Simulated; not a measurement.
# LiPH₂ (triplet): the correlation ladder at distance P1–H3 = 1.304 Å, 6-31G, part 2 of 2

Gaussian basis; 6-31G, core rule «outside noble gas», up to 6 orbitals frozen. The steps go on from the part before.

## 8. CCSDT(Q) on UHF

in.yaml reads:

```yaml
crystal:
  periodic: [false, false, false]
  atoms:
    - {symbol: P, position_ang: [0.000000, 0.028376, 0.491950]}
    - {symbol: Li, position_ang: [0.000000, -0.000053, -2.574454]}
    - {symbol: H, position_ang: [0.000000, 0.463381, 1.721254]}
    - {symbol: H, position_ang: [0.000000, -1.334990, 0.889745]}
basis:
  gaussian: {orbitals: 6-31G}
magnetization: {spin_polarized: true, initial_magnetization: 2}
correlation: {method: ccsdt_q, electrons: outside_noble_gas}
```

Command:

```console
$ dft run in.yaml --threads 1 --pin off --events-out ev --progress --plain --max-ram 2393MiB
```

The log of the run, cut to the lines that bear on the results:

```text
Functional definition: HF
  name "HF"
  cite "Fock, Z. Phys. 61, 126 (1930) doi:10.1007/BF01340294"
  parent pbe
[...]
535 factors; integrals over basis functions are off by at most 1.4e-7 eV
[...]
mean field -9503.12557921 eV, -349.2334235861 hartree, gradient 2.5e-6 eV, S^2 2.007541; 3 other end points of the search recorded, 0 dependent functions left out
determinant -9503.12557921 eV, -349.2334235861 hartree, with singles and doubles -9504.87098146 eV, -349.2975659358 hartree
determinant -9501.53460263 eV, -349.1749562751 hartree, with singles and doubles -9503.29086877 eV, -349.2394978654 hartree
determinant -9501.41220997 eV, -349.1704584277 hartree, with singles and doubles -9503.17053040 eV, -349.2350755118 hartree
determinant -9500.63418948 eV, -349.1418667021 hartree, with singles and doubles -9502.46426568 eV, -349.2091207621 hartree
6 core orbitals not correlated: weight in the atoms' cores, before any rotation towards them, 1.000 or more for the frozen orbitals, at most 0.000 for the correlated occupied ones
reference -9503.12557921 eV, -349.2334235861 hartree; 5, 3 occupied and 15, 17 virtual orbitals, 535 factors
second order -1.28608064 eV of doubles, -0.00000000 eV of singles
cycle   1  -1.59300448 eV  change   -3.1e-1 eV  update   4.7e-2
[...]
cycle  15  -1.76872909 eV  change    2.4e-7 eV  update   2.8e-7
perturbative correction -0.00082485 eV, -0.0000303126 hartree
Total energy: -9504.89513315 eV, -349.2984534940 hartree
```

Run time: 2.6 s. Hardware: 1 thread of Arm Neoverse V1, shared host.

From the report: ⟨S²⟩ of the determinant 2.008 (pure triplet: 2.00); correlation -1.7696 eV; T1 0.010; largest double amplitude 0.05.

## 9. CASSCF and MRCISD+Q, 4 electrons in 4 orbitals

Changes to in.yaml since step 8:

```diff
@@ -9,3 +9,3 @@
   gaussian: {orbitals: 6-31G}
-magnetization: {spin_polarized: true, initial_magnetization: 2}
-correlation: {method: ccsdt_q, electrons: outside_noble_gas}
+magnetization: {spin_polarized: false, initial_magnetization: 2}
+correlation: {method: fic_mrcisd_q, electrons: outside_noble_gas, active_space: {window: {electrons: 4, orbitals: 4}}}
```

Same command.

The log of the run, cut to the lines that bear on the results:

```text
Functional definition: HF
  name "HF"
  cite "Fock, Z. Phys. 61, 126 (1930) doi:10.1007/BF01340294"
  parent pbe
[...]
330 factors; integrals over basis functions are off by at most 2.5e-4 eV
[...]
mean field -9503.07604662 eV, -349.2316032970 hartree, gradient 3.9e-6 eV, S^2 2.000000; 2 other end points of the search recorded, 0 dependent functions left out
reference -9503.07604662 eV, -349.2316032970 hartree; 11, 9 occupied and 15, 17 virtual orbitals, 330 factors
state -9503.56691200 eV, -349.2496422669 hartree
contracted CI cycle   1: correlation 0.00000000 eV, 0.0000000000 hartree, residual 7.57e0 eV
contracted CI cycle   2: correlation -1.22465110 eV, -0.0450050978 hartree, residual 1.47e0 eV
contracted CI cycle   3: correlation -1.27846336 eV, -0.0469826618 hartree, residual 4.90e-1 eV
contracted CI cycle   4: correlation -1.28400121 eV, -0.0471861742 hartree, residual 1.79e-1 eV
contracted CI cycle   5: correlation -1.28479176 eV, -0.0472152263 hartree, residual 6.51e-2 eV
contracted CI cycle   6: correlation -1.28491873 eV, -0.0472198924 hartree, residual 2.44e-2 eV
contracted CI cycle   7: correlation -1.28493491 eV, -0.0472204871 hartree, residual 9.12e-3 eV
contracted CI cycle   8: correlation -1.28493700 eV, -0.0472205639 hartree, residual 3.49e-3 eV
contracted CI cycle   9: correlation -1.28493731 eV, -0.0472205752 hartree, residual 1.23e-3 eV
state -9503.56691200 eV, -349.2496422669 hartree; corrected -9504.89774724 eV, -349.2985495599 hartree
Total energy: -9504.89774724 eV, -349.2985495599 hartree
```

Wall time 0.57 s (1 thread of Arm Neoverse V1, shared host).

From the report: 18 determinants; active occupations 1.97, 1.00, 1.00, 0.03.

## 10. CASSCF and NEVPT2, 4 electrons in 4 orbitals

Changes to in.yaml since step 9:

```diff
@@ -10,2 +10,2 @@
 magnetization: {spin_polarized: false, initial_magnetization: 2}
-correlation: {method: fic_mrcisd_q, electrons: outside_noble_gas, active_space: {window: {electrons: 4, orbitals: 4}}}
+correlation: {method: sc_nevpt2, electrons: outside_noble_gas, active_space: {window: {electrons: 4, orbitals: 4}}}
```

Launched as before.

The log of the run:

```text
Functional definition: HF
  name "HF"
  cite "Fock, Z. Phys. 61, 126 (1930) doi:10.1007/BF01340294"
  parent pbe
  exchange = exact_x
  correlation = 0
330 factors; integrals over basis functions are off by at most 2.5e-4 eV
mean field evaluation 1: about -9502.5628 eV, gradient 7.9e0 eV
mean field evaluation 2: about -9502.6108 eV, gradient 8.0e0 eV
mean field evaluation 4: about -9503.0705 eV, gradient 4.0e-1 eV
mean field evaluation 8: about -9503.0756 eV, gradient 1.3e-1 eV
mean field evaluation 16: about -9502.9473 eV, gradient 1.3e0 eV
mean field -9503.07604662 eV, -349.2316032970 hartree, gradient 3.9e-6 eV, S^2 2.000000; 2 other end points of the search recorded, 0 dependent functions left out
reference -9503.07604662 eV, -349.2316032970 hartree; 11, 9 occupied and 15, 17 virtual orbitals, 330 factors
state -9503.56691200 eV, -349.2496422669 hartree
state -9503.56691200 eV, -349.2496422669 hartree; corrected -9504.52857590 eV, -349.2849827634 hartree
Total energy: -9504.52857590 eV, -349.2849827634 hartree
```

Wall time 0.33 s (1 thread of Arm Neoverse V1, shared host).

From the report: 18 determinants; active occupations 1.97, 1.00, 1.00, 0.03.

## 11. Full CI

Changes to in.yaml since step 10:

```diff
@@ -10,2 +10,2 @@
 magnetization: {spin_polarized: false, initial_magnetization: 2}
-correlation: {method: sc_nevpt2, electrons: outside_noble_gas, active_space: {window: {electrons: 4, orbitals: 4}}}
+correlation: {method: fci, electrons: outside_noble_gas}
```

Launched as before.

The log of the run:

```text
Functional definition: HF
  name "HF"
  cite "Fock, Z. Phys. 61, 126 (1930) doi:10.1007/BF01340294"
  parent pbe
  exchange = exact_x
  correlation = 0
535 factors; integrals over basis functions are off by at most 1.4e-7 eV
mean field evaluation 1: about -9502.5628 eV, gradient 7.9e0 eV
mean field evaluation 2: about -9502.6108 eV, gradient 8.0e0 eV
mean field evaluation 4: about -9503.0706 eV, gradient 4.0e-1 eV
mean field evaluation 8: about -9503.0757 eV, gradient 1.3e-1 eV
mean field evaluation 16: about -9502.9473 eV, gradient 1.3e0 eV
mean field -9503.07610713 eV, -349.2316055208 hartree, gradient 3.8e-6 eV, S^2 2.000000; 2 other end points of the search recorded, 0 dependent functions left out
mean field evaluation 32: about -9503.1226 eV, gradient 2.3e-1 eV
6 core orbitals not correlated: weight in the atoms' cores, before any rotation towards them, 1.000 or more for the frozen orbitals, at most 0.000 for the correlated occupied ones
reference -9503.07610713 eV, -349.2316055208 hartree; 5, 3 occupied and 15, 17 virtual orbitals, 535 factors
state -9504.89526669 eV, -349.2984584015 hartree
Total energy: -9504.89526669 eV, -349.2984584015 hartree
```

Wall time 62 s (1 thread of Arm Neoverse V1, shared host); peak memory 1.1 GiB.

From the report: 11,708,928 determinants, symmetry A''.

## 12. Natural occupations

Natural occupations of the FCI state about the gap (report; correlated orbitals 1 to 10): 1.982, 1.968, 1.961, 0.997, 0.996, 0.037, 0.025, 0.011, 0.006, 0.005. The count of effectively unpaired electrons, Σ n²(2 − n)², is 2.02; a single determinant of this spin has 2.

## 13. Misses and costs

The yardstick is full CI for this spin, exact in this basis with these frozen cores. Rows without a time come out of other runs: HF, MP2 and CCSD of CCSD(T), CCSDT of CCSDT(Q), CASSCF and MRCISD of the multireference runs.

Differences are taken before rounding.

| method | energy from the lowest RHF (meV) | from FCI (meV) | time |
| --- | --- | --- | --- |
| RHF | 0.0 | +1819.2 |  |
| UHF | -49.5 | +1769.7 |  |
| RMP2 | -1326.7 | +492.5 |  |
| UMP2 | -1335.5 | +483.7 |  |
| CISD | -1747.5 | +71.7 | 0.48 s |
| RCCSD | -1795.0 | +24.2 |  |
| UCCSD | -1794.9 | +24.3 |  |
| RCCSD(T) | -1812.4 | +6.8 | 0.72 s |
| UCCSD(T) | -1812.4 | +6.8 | 0.63 s |
| BCCD(T) | -1812.2 | +7.0 | 0.81 s |
| RCCSDT | -1818.1 | +1.1 |  |
| UCCSDT | -1818.3 | +1.0 |  |
| RCCSDT(Q) | -1818.9 | +0.3 | 2.9 s |
| UCCSDT(Q) | -1819.1 | +0.1 | 2.6 s |
| CASSCF pair | -490.9 | +1328.4 |  |
| NEVPT2 pair | -1452.5 | +366.7 | 0.33 s |
| MRCISD pair | -1775.8 | +43.4 |  |
| MRCISD+Q pair | -1821.7 | -2.5 | 0.57 s |
| FCI | -1819.2 | 0 | 62 s |

Among the levels timed on like hardware and quicker than the yardstick, those that no quicker one beats, quickest first: NEVPT2 pair (0.33 s, +366.7 meV); CISD (0.48 s, +71.7 meV); MRCISD+Q pair (0.57 s, -2.5 meV); UCCSDT(Q) (2.6 s, +0.1 meV). Runs this short are mostly start-up, so their order is noise.

## 14. Outcome

What follows sums up all 2 parts.

```
                         quantity                                                                                           value
         FCI below the RHF energy                                                                                      -1.8192 eV
                    RMP2 from FCI                                                                                      +492.5 meV
                    UMP2 from FCI                                                                                      +483.7 meV
                   RCCSD from FCI                                                                                       +24.2 meV
                RCCSD(T) from FCI                                                                                        +6.8 meV
                UCCSD(T) from FCI                                                                                        +6.8 meV
               RCCSDT(Q) from FCI                                                                                        +0.3 meV
               UCCSDT(Q) from FCI                                                                                        +0.1 meV
             NEVPT2 pair from FCI                                                                                      +366.7 meV
           MRCISD+Q pair from FCI                                                                                        -2.5 meV
levels within 1 kcal/mol (43 meV)  RCCSD, UCCSD, RCCSD(T), UCCSD(T), BCCD(T), RCCSDT, UCCSDT, RCCSDT(Q), UCCSDT(Q), MRCISD+Q pair
                    T1 diagnostic                                                                                           0.014
   effectively unpaired electrons                                                                                            2.02
```

RCCSD(T) lands +6.8 meV from the yardstick (0.4 % of the correlation energy). MRCISD+Q pair falls below full CI: the +Q correction isn't variational, and the cores differ from full CI's. One determinant dominates. Of the multireference levels listed MRCISD+Q pair comes nearest in total energy (-2.5 meV), which doesn't show that its space is the better one. These misses are within one basis, not against nature; the frozen cores of restricted and unrestricted runs differ, which can shift their rows.
